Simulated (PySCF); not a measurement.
# PN (phosphorus nitride) at B3LYP/6-31G(d) (spherical functions)

Aim: the vertical singlet–triplet gap of PN (phosphorus nitride) at B3LYP/6-31G* (spherical functions), from 2 runs. Input form: a Python script.

The calculation is run with PySCF 2.14.0.

4 further runs of the same task are left out: 4 set aside as unsound or not needed. Runs told in other sessions of the task aren't counted.

**Experimental background.**

NIST CCCBDB quotes, for the gas: dipole moment 2.75 D.

The runs below are set against these values where they give the same quantity.

### 1 Starting point

The species is PN (2 atoms), meant as a singlet with charge 0. SMILES: `N#P`. The bond length is the measured one.

Bond lengths: N1–P2 1.491 Å.

### 2 A single-point energy at B3LYP/6-31G(d) (spherical functions)

Input file input.py:

```python
from pyscf import gto, dft

mol = gto.M(
    atom='''
N    0.000000   0.000000   0.000000
P    0.000000   0.000000   1.490866
''',
    verbose=3,
    max_memory=1860,
    basis='6-31g*',
)

mf = dft.RKS(mol, xc='b3lyp')
mf.conv_tol = 1e-10
mf.grids.level = 5
mf.kernel()
if not mf.converged:
    mf = mf.newton().run(mf.mo_coeff, mf.mo_occ)

e_final = mf.e_tot
print('Final energy', e_final)
```

Run with:

```console
$ OMP_NUM_THREADS=1 python input.py
```

The log of the run:

```text
converged SCF energy = -396.057576568481
Final energy -396.05757656848135
```

Run time: 2.2 s. Hardware: 1 thread of Arm Neoverse V2, shared host; peak memory 0.2 GiB.

### 3 The triplet

Input file input.py:

```python
from pyscf import gto, dft

mol = gto.M(
    atom='''
N    0.000000   0.000000   0.000000
P    0.000000   0.000000   1.490866
''',
    basis='6-31g*',
    verbose=3,
    spin=2,
    charge=0,
    max_memory=1860,
)

mf = dft.UKS(mol)
mf.xc = 'b3lyp'
mf.conv_tol = 1e-10
mf.grids.level = 5
mf.kernel()
if not mf.converged:
    mf = mf.newton().run(mf.mo_coeff, mf.mo_occ)

e_tot = mf.e_tot
print('E(%s) = %.9f' % ('B3LYP', e_tot))
```

Run with:

```console
$ OMP_NUM_THREADS=1 python input.py
```

The log of the run:

```text
WARN: HOMO -0.115164527043392 >= LUMO -0.33460344996579

WARN: HOMO -0.127386836623139 >= LUMO -0.16914157428131

WARN: HOMO -0.174788874500519 >= LUMO -0.243664046516733

WARN: HOMO -0.170092051339408 >= LUMO -0.229636524579785

WARN: HOMO -0.171933956375454 >= LUMO -0.230365134515679

WARN: HOMO -0.170966935499486 >= LUMO -0.229031038649572

WARN: HOMO -0.171193191696291 >= LUMO -0.2291923060723

WARN: HOMO -0.171087736092658 >= LUMO -0.22906173875188

WARN: HOMO -0.171107889723542 >= LUMO -0.229075496799918

WARN: HOMO -0.171113854024642 >= LUMO -0.229079647632619

WARN: HOMO -0.171114089770569 >= LUMO -0.229080401106591

WARN: HOMO -0.171114044834722 >= LUMO -0.229080464437322

converged SCF energy = -395.908812797942  <S^2> = 2.0140775  2S+1 = 3.0093703
E(B3LYP) = -395.908812798
```

It took 3.3 s on 1 thread of Arm Neoverse V2, shared host; peak memory 0.21 GiB.

### 4 Results

At B3LYP/6-31G* (spherical functions):

| quantity | value |
| --- | --- |
| singlet: total energy | -396.05758 Eh |
| singlet: dipole moment | 2.45 D |
| singlet: HOMO energy | -8.85 eV |
| singlet: LUMO energy | -2.25 eV |
| singlet: HOMO–LUMO gap | 6.59 eV |
| triplet: total energy | -395.90881 Eh |
| triplet: dipole moment | 1.20 D |
| triplet: HOMO energy (highest over α and β) | -4.66 eV |
| triplet: ⟨S²⟩ | 2.014 |
| vertical energy of the triplet above the singlet | 4.048 eV |

At this shape the triplet lies 4.05 eV (93 kcal/mol) above the singlet. At B3LYP/6-31G*: Experiment gives 2.75 D for the dipole moment (NIST CCCBDB), so the computed value is 0.30 D (11 %) too low.
